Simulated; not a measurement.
# Data sheet: InSb (DFT)

InSb:
```cif
data_InSb
_chemical_formula_sum 'Sb1 In1'
_space_group_name_H-M_alt 'P 1'
_space_group_IT_number 1
_cell_length_a 4.69169
_cell_length_b 4.69169
_cell_length_c 4.69169
_cell_angle_alpha 60.000
_cell_angle_beta 60.000
_cell_angle_gamma 60.000
loop_
_space_group_symop_operation_xyz
  'x, y, z'
loop_
_atom_site_label
_atom_site_type_symbol
_atom_site_fract_x
_atom_site_fract_y
_atom_site_fract_z
_atom_site_occupancy
Sb1 Sb 0.75000 0.75000 0.75000 1
In1 In 0.00000 0.00000 0.00000 1
```

Space group F-43m (No. 216), zinc blende; conventional cell a = 6.6350 Å, b = 6.6350 Å, c = 6.6350 Å, α = 90.00°, β = 90.00°, γ = 90.00°.

Method: the unnamed program at the PBE level (PAW). Structure relaxed to zero pressure with the same functional. Other levels are named where they apply.

**Cell and energy**

```yaml
volume_per_atom: 36.51 Å³
density: 5.38 g/cm³
Formation energy from the elements (no fitted shifts): -0.13 eV/atom
```

**Electronic structure**

```yaml
electronic_character: no gap, with almost no states at the Fermi level (zero-gap or semimetallic)
Density of states at the Fermi level: 0.00 states/eV per atom (mean over ±0.08 eV)
```

**Mechanics**

```yaml
Bulk modulus (Birch–Murnaghan fit): 36.7 GPa
Pressure derivative B′: 4.9
```

Measured values beside these (the calculation is for a static lattice, so differences also hold thermal and zero-point effects unless the basis says static lattice):

```tsv
quantity	measured	PBE	basis and source
gap (eV)	0.26	0.00 (no spin–orbit coupling)	E0, Γ; static lattice; as given in arXiv:2302.06325
a (Å)	6.468	6.635	static lattice; 0 K; static lattice: zero-point anharmonic expansion removed; as given in Daniel Mejia-Rodriguez, S. B. Trickey, Physical review. B. (2018), arXiv:1807.09216
B₀ (GPa)	46.1	36.7	static lattice; 0 K; 0 K value with the zero-point phonon effect removed; as given in Daniel Mejia-Rodriguez, S. B. Trickey, Physical review. B. (2018), arXiv:1807.09216
ΔH_f (eV/atom)	-0.16	-0.13	room temperature; 298 K; as given in Yubo Zhang, Daniil A. Kitchaev, Julia Yang et al., npj Computational Materials (2018), doi:10.1038/s41524-018-0065-z
```

The cell was relaxed with PBE under the symmetry of its start. The references are the lowest solids computed at this level, not always the standard phases. Scalar-relativistic: spin–orbit coupling is off unless named, which matters more the heavier the elements.

Potentials: the later of the program's two PAW sets.
